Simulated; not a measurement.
# Al3H+ (doublet): from Hartree-Fock to the top rungs, cc-pVTZ

How much of the correlation energy of Al3H+ (doublet) does each wave-function method recover here?

The runs use an electronic-structure code, Gaussian basis; cc-pVTZ, core rule «outside noble gas», up to 15 orbitals frozen.

The runs, in order: UHF; CCSD(T) on ROHF; CCSD(T) on UHF; BCCD(T) on ROHF; CCSDT(Q) on ROHF; CCSDT(Q) on UHF; CASSCF and NEVPT2, 9 electrons in 13 orbitals.

4 further runs of the same task are left out: 4 set aside as unsound or not needed. Runs told in other sessions of the task aren't counted.

## 1. The system

The geometry is a PBE0/def2-TZVP stationary point (not a proven minimum) of the parent state, kept for this charge and spin.

4 atoms, charge 1, spin multiplicity 2.

Atoms are counted from 1 here; the program's logs count them from 0.

Bond lengths: Al1–Al2 2.593 Å, Al1–H4 1.950 Å, Al2–Al3 2.593 Å, Al2–H4 1.874 Å, Al3–H4 1.950 Å. Angles: Al2–Al1–H4 46.1°, Al1–Al2–Al3 97.1°, Al1–Al2–H4 48.5°, Al3–Al2–H4 48.5°, Al2–Al3–H4 46.1°, Al1–H4–Al2 85.4°, Al1–H4–Al3 170.8°, Al2–H4–Al3 85.4°.

Geometry (Å):

```csv
atom,x (Å),y (Å),z (Å)
Al1,0.00000,0.56345,1.94333
Al2,0.00000,-1.15381,0.00000
Al3,0.00000,0.56345,-1.94333
H4,0.00000,0.72021,0.00000
```

In the tables R marks a restricted open-shell determinant and U an unrestricted one; 'valence' is the active space of 9 electrons in 13 orbitals; energies count from the table's Hartree-Fock row.

## 2. UHF

in.yaml

```yaml
crystal:
  periodic: [false, false, false]
  atoms:
    - {symbol: Al, position_ang: [0.000000, 0.563450, 1.943331]}
    - {symbol: Al, position_ang: [0.000000, -1.153806, 0.000000]}
    - {symbol: Al, position_ang: [0.000000, 0.563450, -1.943331]}
    - {symbol: H, position_ang: [0.000000, 0.720211, 0.000000]}
basis:
  gaussian: {orbitals: cc-pVTZ}
total_charge: 1
magnetization: {spin_polarized: true, initial_magnetization: 1}
hamiltonian: {xc: hf}
output: {orbitals: {seedname: orbitals}}
```

On the command line:

```
$ dft run in.yaml --threads 1 --pin off --events-out ev --progress --plain --max-ram 4096MiB --backend cpu
```

The program printed:

```text
Functional definition: HF
  name "HF"
  cite "Fock, Z. Phys. 61, 126 (1930) doi:10.1007/BF01340294"
  parent pbe
  exchange = exact_x
  correlation = 0
1086 factors; their error is unknown
mean field evaluation 1: about -19755.5195 eV, gradient 1.0e1 eV
mean field evaluation 2: about -19756.4359 eV, gradient 3.2e0 eV
mean field evaluation 4: about -19756.5511 eV, gradient 3.4e-1 eV
mean field evaluation 8: about -19756.5587 eV, gradient 1.1e-1 eV
mean field evaluation 16: about -19755.7989 eV, gradient 9.9e0 eV
mean field evaluation 32: about -19757.0961 eV, gradient 1.0e0 eV
mean field evaluation 64: about -19755.7940 eV, gradient 4.4e0 eV
mean field evaluation 96: about -19756.9334 eV, gradient 2.2e0 eV
mean field evaluation 128: about -19755.5201 eV, gradient 1.0e1 eV
mean field evaluation 160: about -19757.1977 eV, gradient 5.9e-6 eV
mean field -19757.19772706 eV, -726.0636245600 hartree, gradient 5.9e-6 eV, S^2 1.005210; 3 other end points of the search recorded, 0 dependent functions left out
reference -19757.19772706 eV, -726.0636245600 hartree; 20, 19 occupied and 96, 97 virtual orbitals, 1086 factors
Total energy: -19757.19772706 eV, -726.0636245600 hartree
```

Wall time 14 s (1 thread of AMD EPYC 7R13, shared host); peak memory 0.36 GiB.

From the report: ⟨S²⟩ of the determinant 1.005 (pure doublet: 0.75).

## 3. CCSD(T) on ROHF

Changes to in.yaml since step 2:

```diff
@@ -10,4 +10,3 @@
 total_charge: 1
-magnetization: {spin_polarized: true, initial_magnetization: 1}
-hamiltonian: {xc: hf}
-output: {orbitals: {seedname: orbitals}}
+magnetization: {spin_polarized: false, initial_magnetization: 1}
+correlation: {method: ccsd_t, electrons: outside_noble_gas}
```

On the command line:

```
$ dft run in.yaml --threads 2 --pin off --events-out ev --progress --plain --max-ram 24576MiB --backend cuda --devices 0, --max-vram 18GiB
```

The program printed:

```text
Functional definition: HF
  name "HF"
  cite "Fock, Z. Phys. 61, 126 (1930) doi:10.1007/BF01340294"
  parent pbe
  exchange = exact_x
  correlation = 0
740 factors; integrals over basis functions are off by at most 1.2e-3 eV
mean field evaluation 1: about -19755.8034 eV, gradient 1.4e1 eV
mean field evaluation 2: about -19755.8119 eV, gradient 1.4e1 eV
mean field evaluation 4: about -19756.7492 eV, gradient 8.8e-1 eV
mean field evaluation 8: about -19756.7604 eV, gradient 1.4e-3 eV
mean field evaluation 16: about -19756.8039 eV, gradient 2.1e-1 eV
mean field evaluation 32: about -19756.7417 eV, gradient 8.8e-1 eV
mean field evaluation 64: about -19756.8002 eV, gradient 8.3e-2 eV
mean field evaluation 96: about -19756.7606 eV, gradient 2.2e-1 eV
mean field evaluation 128: about -19754.4351 eV, gradient 5.0e-3 eV
mean field evaluation 160: about -19754.1960 eV, gradient 1.6e-3 eV
mean field evaluation 192: about -19753.7665 eV, gradient 7.1e-4 eV
mean field evaluation 224: about -19754.9102 eV, gradient 1.2e-2 eV
mean field evaluation 256: about -19754.9236 eV, gradient 3.6e0 eV
mean field evaluation 288: about -19753.8475 eV, gradient 1.6e-4 eV
mean field evaluation 320: about -19753.2398 eV, gradient 1.7e0 eV
mean field evaluation 352: about -19754.9008 eV, gradient 3.6e-1 eV
mean field evaluation 384: about -19754.1954 eV, gradient 3.6e-1 eV
mean field evaluation 416: about -19753.8425 eV, gradient 2.3e-1 eV
mean field evaluation 448: about -19753.1907 eV, gradient 2.7e0 eV
mean field -19756.82222991 eV, -726.0498252939 hartree, gradient 7.6e-7 eV, S^2 0.750000; 15 other end points of the search recorded, 0 dependent functions left out
mean field evaluation 480: about -19756.8904 eV, gradient 4.4e-1 eV
mean field evaluation 512: about -19757.1934 eV, gradient 9.3e-2 eV
mean field evaluation 544: about -19756.8363 eV, gradient 2.3e-1 eV
determinant -19756.82222991 eV, -726.0498252939 hartree, with singles and doubles -19762.71514581 eV, -726.2663859589 hartree
determinant -19756.76044548 eV, -726.0475547582 hartree, with singles and doubles -19762.77937456 eV, -726.2687463221 hartree
determinant -19754.91019351 eV, -725.9795592523 hartree, with singles and doubles -19761.06851617 eV, -726.2058734359 hartree
determinant -19754.43512484 eV, -725.9621008007 hartree, with singles and doubles -19760.76458133 eV, -726.1947040366 hartree
determinant -19754.27729044 eV, -725.9563004935 hartree, with singles and doubles -19760.40910309 eV, -726.1816404524 hartree
determinant -19754.19601987 eV, -725.9533138554 hartree, with singles and doubles -19760.35525839 eV, -726.1796616961 hartree
determinant -19753.84753674 eV, -725.9405073363 hartree, with singles and doubles -19760.44605513 eV, -726.1829984144 hartree
determinant -19753.76654582 eV, -725.9375309749 hartree, with singles and doubles -19760.02503385 eV, -726.1675261678 hartree
determinant -19756.82222991 eV, -726.0498252939 hartree, with singles and doubles -19762.55327739 eV, -726.2604374045 hartree
determinant -19756.76044548 eV, -726.0475547582 hartree, with singles and doubles -19762.62117431 eV, -726.2629325702 hartree
15 core orbitals not correlated: weight in the atoms' cores, before any rotation towards them, 1.000 or more for the frozen orbitals, at most 0.000 for the correlated occupied ones
reference -19756.76044548 eV, -726.0475547582 hartree; 5, 4 occupied and 96, 97 virtual orbitals, 740 factors
second order -4.96248515 eV of doubles, -0.03810315 eV of singles
cycle   1  -5.86072899 eV  change   -1.5e-7 eV  update   1.9e-6
perturbative correction -0.41038829 eV, -0.0150814917 hartree
Total energy: -19763.03156276 eV, -726.2780140675 hartree
```

Wall time 21 s (1 × H100 (card shared with other runs) with 2 threads of AMD EPYC 7R13, shared host); peak host memory 0.82 GiB.

From the report: correlation -6.2711 eV; T1 0.029; largest double amplitude 0.12.

## 4. CCSD(T) on UHF

Changes to in.yaml since step 3:

```diff
@@ -10,3 +10,3 @@
 total_charge: 1
-magnetization: {spin_polarized: false, initial_magnetization: 1}
+magnetization: {spin_polarized: true, initial_magnetization: 1}
 correlation: {method: ccsd_t, electrons: outside_noble_gas}
```

Launched as before.

The program printed:

```text
Functional definition: HF
  name "HF"
  cite "Fock, Z. Phys. 61, 126 (1930) doi:10.1007/BF01340294"
  parent pbe
  exchange = exact_x
  correlation = 0
740 factors; integrals over basis functions are off by at most 1.2e-3 eV
mean field evaluation 1: about -19755.7915 eV, gradient 9.9e0 eV
mean field evaluation 2: about -19755.8001 eV, gradient 9.9e0 eV
mean field evaluation 4: about -19756.8080 eV, gradient 8.7e-1 eV
mean field evaluation 8: about -19756.8387 eV, gradient 2.7e-2 eV
mean field evaluation 16: about -19756.8385 eV, gradient 3.2e-2 eV
mean field evaluation 32: about -19756.8387 eV, gradient 6.0e-6 eV
mean field evaluation 64: about -19756.7065 eV, gradient 3.2e0 eV
mean field evaluation 96: about -19756.8387 eV, gradient 2.7e-6 eV
mean field evaluation 128: about -19757.1629 eV, gradient 4.6e-1 eV
mean field evaluation 160: about -19755.7411 eV, gradient 1.5e0 eV
mean field evaluation 192: about -19754.9978 eV, gradient 1.5e-3 eV
mean field evaluation 224: about -19754.6404 eV, gradient 1.0e-1 eV
mean field evaluation 256: about -19754.7495 eV, gradient 2.1e-1 eV
mean field evaluation 288: about -19753.7575 eV, gradient 3.7e0 eV
mean field evaluation 320: about -19754.9377 eV, gradient 1.8e-1 eV
mean field evaluation 352: about -19754.4030 eV, gradient 1.2e-3 eV
mean field evaluation 384: about -19755.0396 eV, gradient 3.2e-3 eV
mean field evaluation 416: about -19754.4984 eV, gradient 1.1e-2 eV
mean field evaluation 448: about -19754.9174 eV, gradient 1.0e0 eV
mean field evaluation 480: about -19754.9973 eV, gradient 4.5e-2 eV
mean field evaluation 512: about -19754.4030 eV, gradient 2.2e-4 eV
mean field evaluation 544: about -19754.9101 eV, gradient 1.4e-1 eV
mean field evaluation 576: about -19754.9978 eV, gradient 5.5e-3 eV
mean field evaluation 608: about -19753.9872 eV, gradient 7.9e-2 eV
mean field evaluation 640: about -19754.9457 eV, gradient 9.8e-4 eV
mean field -19757.19821284 eV, -726.0636424119 hartree, gradient 1.5e-6 eV, S^2 1.005210; 22 other end points of the search recorded, 0 dependent functions left out
determinant -19757.19821284 eV, -726.0636424119 hartree, with singles and doubles -19762.71506722 eV, -726.2663830709 hartree
determinant -19756.83871008 eV, -726.0504309293 hartree, with singles and doubles -19762.77932087 eV, -726.2687443490 hartree
determinant -19755.87518739 eV, -726.0150221233 hartree, with singles and doubles -19761.02704519 eV, -726.2043494055 hartree
determinant -19755.03962166 eV, -725.9843156493 hartree, with singles and doubles -19761.07393160 eV, -726.2060724492 hartree
determinant -19754.99782828 eV, -725.9827797707 hartree, with singles and doubles -19760.61568882 eV, -726.1892323377 hartree
determinant -19754.94574346 eV, -725.9808656889 hartree, with singles and doubles -19760.66770649 eV, -726.1911439520 hartree
determinant -19754.91767487 eV, -725.9798341874 hartree, with singles and doubles -19760.17758994 eV, -726.1731325010 hartree
determinant -19754.75469976 eV, -725.9738449624 hartree, with singles and doubles -19760.36852551 eV, -726.1801492537 hartree
determinant -19754.64068010 eV, -725.9696548174 hartree, with singles and doubles -19760.10732803 eV, -726.1705504232 hartree
determinant -19754.49844365 eV, -725.9644277241 hartree, with singles and doubles -19760.76623221 eV, -726.1947647053 hartree
determinant -19754.44965862 eV, -725.9626349074 hartree, with singles and doubles -19760.42910982 eV, -726.1823756858 hartree
determinant -19754.40303395 eV, -725.9609214825 hartree, with singles and doubles -19760.35405694 eV, -726.1796175436 hartree
determinant -19757.19821284 eV, -726.0636424119 hartree, with singles and doubles -19762.57001891 eV, -726.2610526439 hartree
determinant -19756.83871008 eV, -726.0504309293 hartree, with singles and doubles -19762.62567879 eV, -726.2630981067 hartree
15 core orbitals not correlated: weight in the atoms' cores, before any rotation towards them, 1.000 or more for the frozen orbitals, at most 0.000 for the correlated occupied ones
reference -19756.83871008 eV, -726.0504309293 hartree; 5, 4 occupied and 96, 97 virtual orbitals, 740 factors
second order -4.88648570 eV of doubles, -0.00000000 eV of singles
cycle   1  -5.78696914 eV  change   -4.3e-7 eV  update   2.2e-6
perturbative correction -0.40438155 eV, -0.0148607477 hartree
Total energy: -19763.03006077 eV, -726.2779588703 hartree
```

It took 25 s on 1 × H100 (card shared with other runs) with 2 threads of AMD EPYC 7R13, shared host; peak host memory 0.83 GiB.

From the report: ⟨S²⟩ of the determinant 0.776 (pure doublet: 0.75); correlation -6.1914 eV; T1 0.031; largest double amplitude 0.12.

## 5. BCCD(T) on ROHF

Changes to in.yaml since step 4:

```diff
@@ -10,3 +10,3 @@
 total_charge: 1
-magnetization: {spin_polarized: true, initial_magnetization: 1}
-correlation: {method: ccsd_t, electrons: outside_noble_gas}
+magnetization: {spin_polarized: false, initial_magnetization: 1}
+correlation: {method: bccd_t, electrons: outside_noble_gas}
```

Launched as before.

The program printed:

```text
Functional definition: HF
  name "HF"
  cite "Fock, Z. Phys. 61, 126 (1930) doi:10.1007/BF01340294"
  parent pbe
  exchange = exact_x
  correlation = 0
740 factors; integrals over basis functions are off by at most 1.2e-3 eV
mean field evaluation 1: about -19755.8034 eV, gradient 1.4e1 eV
mean field evaluation 2: about -19755.8119 eV, gradient 1.4e1 eV
mean field evaluation 4: about -19756.7492 eV, gradient 8.8e-1 eV
mean field evaluation 8: about -19756.7604 eV, gradient 1.4e-3 eV
mean field evaluation 16: about -19756.8039 eV, gradient 2.1e-1 eV
mean field evaluation 32: about -19756.7417 eV, gradient 8.8e-1 eV
mean field evaluation 64: about -19756.8002 eV, gradient 8.3e-2 eV
mean field evaluation 96: about -19756.7606 eV, gradient 2.2e-1 eV
mean field evaluation 128: about -19754.4351 eV, gradient 5.0e-3 eV
mean field evaluation 160: about -19754.1960 eV, gradient 1.6e-3 eV
mean field evaluation 192: about -19753.7665 eV, gradient 7.1e-4 eV
mean field evaluation 224: about -19754.9102 eV, gradient 1.2e-2 eV
mean field evaluation 256: about -19754.9236 eV, gradient 3.6e0 eV
mean field evaluation 288: about -19753.8475 eV, gradient 1.6e-4 eV
mean field evaluation 320: about -19753.2398 eV, gradient 1.7e0 eV
mean field evaluation 352: about -19754.9008 eV, gradient 3.6e-1 eV
mean field evaluation 384: about -19754.1954 eV, gradient 3.6e-1 eV
mean field evaluation 416: about -19753.8425 eV, gradient 2.3e-1 eV
mean field evaluation 448: about -19753.1907 eV, gradient 2.7e0 eV
mean field -19756.82222991 eV, -726.0498252939 hartree, gradient 7.6e-7 eV, S^2 0.750000; 15 other end points of the search recorded, 0 dependent functions left out
mean field evaluation 480: about -19756.8904 eV, gradient 4.4e-1 eV
mean field evaluation 512: about -19757.1934 eV, gradient 9.3e-2 eV
mean field evaluation 544: about -19756.8363 eV, gradient 2.3e-1 eV
determinant -19756.82222991 eV, -726.0498252939 hartree, with singles and doubles -19762.71514581 eV, -726.2663859589 hartree
determinant -19756.76044548 eV, -726.0475547582 hartree, with singles and doubles -19762.77937456 eV, -726.2687463221 hartree
determinant -19754.91019351 eV, -725.9795592523 hartree, with singles and doubles -19761.06851617 eV, -726.2058734359 hartree
determinant -19754.43512484 eV, -725.9621008007 hartree, with singles and doubles -19760.76458133 eV, -726.1947040366 hartree
determinant -19754.27729044 eV, -725.9563004935 hartree, with singles and doubles -19760.40910309 eV, -726.1816404524 hartree
determinant -19754.19601987 eV, -725.9533138554 hartree, with singles and doubles -19760.35525839 eV, -726.1796616961 hartree
determinant -19753.84753674 eV, -725.9405073363 hartree, with singles and doubles -19760.44605513 eV, -726.1829984144 hartree
determinant -19753.76654582 eV, -725.9375309749 hartree, with singles and doubles -19760.02503385 eV, -726.1675261678 hartree
determinant -19756.82222991 eV, -726.0498252939 hartree, with singles and doubles -19762.55327739 eV, -726.2604374045 hartree
determinant -19756.76044548 eV, -726.0475547582 hartree, with singles and doubles -19762.62117431 eV, -726.2629325702 hartree
15 core orbitals not correlated: weight in the atoms' cores, before any rotation towards them, 1.000 or more for the frozen orbitals, at most 0.000 for the correlated occupied ones
reference -19756.76044548 eV, -726.0475547582 hartree; 5, 4 occupied and 96, 97 virtual orbitals, 740 factors
second order -4.96248515 eV of doubles, -0.03810315 eV of singles
cycle   1  -5.84433718 eV  change    1.6e-2 eV  update   9.9e-3
cycle   2  -5.84553711 eV  change   -1.2e-3 eV  update   2.3e-3
cycle   3  -5.84378905 eV  change    1.7e-3 eV  update   1.2e-3
cycle   4  -5.84321224 eV  change    5.8e-4 eV  update   5.1e-4
cycle   5  -5.84313418 eV  change    7.8e-5 eV  update   2.5e-4
cycle   6  -5.84315314 eV  change   -1.9e-5 eV  update   1.0e-4
cycle   7  -5.84314103 eV  change    1.2e-5 eV  update   4.7e-5
cycle   8  -5.84315286 eV  change   -1.2e-5 eV  update   1.9e-5
cycle   9  -5.84315450 eV  change   -1.6e-6 eV  update   8.0e-6
perturbative correction -0.42971393 eV, -0.0157916956 hartree
Total energy: -19763.03331391 eV, -726.2780784211 hartree
```

Wall time 17 s (1 × H100 (card shared with other runs) with 2 threads of AMD EPYC 7R13, shared host); peak host memory 0.83 GiB.

From the report: correlation -6.2729 eV; largest double amplitude 0.12.

## 6. CCSDT(Q) on ROHF

Changes to in.yaml since step 5:

```diff
@@ -11,2 +11,2 @@
 magnetization: {spin_polarized: false, initial_magnetization: 1}
-correlation: {method: bccd_t, electrons: outside_noble_gas}
+correlation: {method: ccsdt_q, electrons: outside_noble_gas}
```

Launched as before.

The program printed:

```text
Functional definition: HF
  name "HF"
  cite "Fock, Z. Phys. 61, 126 (1930) doi:10.1007/BF01340294"
  parent pbe
  exchange = exact_x
  correlation = 0
1450 factors; integrals over basis functions are off by at most 1.7e-7 eV
mean field evaluation 1: about -19755.8031 eV, gradient 1.4e1 eV
mean field evaluation 2: about -19755.8119 eV, gradient 1.4e1 eV
mean field evaluation 4: about -19756.7493 eV, gradient 8.8e-1 eV
mean field evaluation 8: about -19756.7605 eV, gradient 1.5e-3 eV
mean field evaluation 16: about -19756.8039 eV, gradient 2.1e-1 eV
mean field evaluation 32: about -19756.7414 eV, gradient 8.8e-1 eV
mean field evaluation 64: about -19756.8002 eV, gradient 8.3e-2 eV
mean field evaluation 96: about -19756.7606 eV, gradient 2.2e-1 eV
mean field evaluation 128: about -19754.4351 eV, gradient 4.6e-3 eV
mean field evaluation 160: about -19754.1960 eV, gradient 1.5e-3 eV
mean field evaluation 192: about -19753.7666 eV, gradient 7.2e-4 eV
mean field evaluation 224: about -19754.9102 eV, gradient 4.3e-3 eV
mean field evaluation 256: about -19754.9236 eV, gradient 3.6e0 eV
mean field evaluation 288: about -19753.8475 eV, gradient 1.7e-4 eV
mean field evaluation 320: about -19753.2838 eV, gradient 8.8e-1 eV
mean field evaluation 352: about -19754.8996 eV, gradient 3.6e-1 eV
mean field evaluation 384: about -19754.1980 eV, gradient 1.9e-1 eV
mean field evaluation 416: about -19753.8471 eV, gradient 7.6e-2 eV
mean field evaluation 448: about -19753.3942 eV, gradient 3.4e-1 eV
mean field -19756.82223349 eV, -726.0498254255 hartree, gradient 7.3e-7 eV, S^2 0.750000; 15 other end points of the search recorded, 0 dependent functions left out
mean field evaluation 480: about -19756.8707 eV, gradient 4.0e-1 eV
mean field evaluation 512: about -19757.1934 eV, gradient 9.3e-2 eV
mean field evaluation 544: about -19756.8363 eV, gradient 2.3e-1 eV
determinant -19756.82223349 eV, -726.0498254255 hartree, with singles and doubles -19762.71515645 eV, -726.2663863500 hartree
determinant -19756.76045082 eV, -726.0475549544 hartree, with singles and doubles -19762.77938423 eV, -726.2687466775 hartree
determinant -19754.91019643 eV, -725.9795593597 hartree, with singles and doubles -19761.06852678 eV, -726.2058738260 hartree
determinant -19754.43512905 eV, -725.9621009555 hartree, with singles and doubles -19760.76459199 eV, -726.1947044284 hartree
determinant -19754.27729340 eV, -725.9563006026 hartree, with singles and doubles -19760.40911068 eV, -726.1816407311 hartree
determinant -19754.19602336 eV, -725.9533139836 hartree, with singles and doubles -19760.35526625 eV, -726.1796619848 hartree
determinant -19753.84754194 eV, -725.9405075277 hartree, with singles and doubles -19760.44606597 eV, -726.1829988129 hartree
determinant -19753.76655114 eV, -725.9375311706 hartree, with singles and doubles -19760.02504572 eV, -726.1675266040 hartree
determinant -19756.82223349 eV, -726.0498254255 hartree, with singles and doubles -19762.55326693 eV, -726.2604370200 hartree
determinant -19756.76045082 eV, -726.0475549544 hartree, with singles and doubles -19762.62116460 eV, -726.2629322132 hartree
15 core orbitals not correlated: weight in the atoms' cores, before any rotation towards them, 1.000 or more for the frozen orbitals, at most 0.000 for the correlated occupied ones
reference -19756.76045082 eV, -726.0475549544 hartree; 5, 4 occupied and 96, 97 virtual orbitals, 1450 factors
second order -4.96249474 eV of doubles, -0.03810320 eV of singles
cycle   1  -5.52776567 eV  change   -5.3e-1 eV  update   1.3e-1
cycle   2  -5.97899461 eV  change   -4.5e-1 eV  update   6.9e-2
cycle   3  -6.35486608 eV  change   -3.8e-1 eV  update   3.9e-2
cycle   4  -6.31278421 eV  change    4.2e-2 eV  update   1.4e-2
cycle   5  -6.31693417 eV  change   -4.1e-3 eV  update   9.6e-3
cycle   6  -6.32964753 eV  change   -1.3e-2 eV  update   4.2e-3
cycle   7  -6.32704634 eV  change    2.6e-3 eV  update   2.5e-3
cycle   8  -6.32571385 eV  change    1.3e-3 eV  update   1.1e-3
cycle   9  -6.32747263 eV  change   -1.8e-3 eV  update   5.8e-4
cycle  10  -6.32714898 eV  change    3.2e-4 eV  update   2.8e-4
cycle  11  -6.32694726 eV  change    2.0e-4 eV  update   1.4e-4
cycle  12  -6.32708548 eV  change   -1.4e-4 eV  update   7.1e-5
cycle  13  -6.32711068 eV  change   -2.5e-5 eV  update   3.3e-5
cycle  14  -6.32715075 eV  change   -4.0e-5 eV  update   1.8e-5
cycle  15  -6.32716045 eV  change   -9.7e-6 eV  update   9.2e-6
cycle  16  -6.32715354 eV  change    6.9e-6 eV  update   5.5e-6
cycle  17  -6.32714985 eV  change    3.7e-6 eV  update   3.2e-6
cycle  18  -6.32714927 eV  change    5.8e-7 eV  update   1.9e-6
cycle  19  -6.32714934 eV  change   -6.7e-8 eV  update   1.1e-6
cycle  20  -6.32715058 eV  change   -1.2e-6 eV  update   7.1e-7
cycle  21  -6.32715139 eV  change   -8.1e-7 eV  update   4.2e-7
perturbative correction -0.04028973 eV, -0.0014806203 hartree
Total energy: -19763.12789194 eV, -726.2815540995 hartree
```

Wall time 62 s (1 × H100 (card shared with other runs) with 2 threads of AMD EPYC 7R13, shared host); peak host memory 1.1 GiB.

From the report: correlation -6.3674 eV; T1 0.032; largest double amplitude 0.15.

(Part 1 of 2 ends here.)
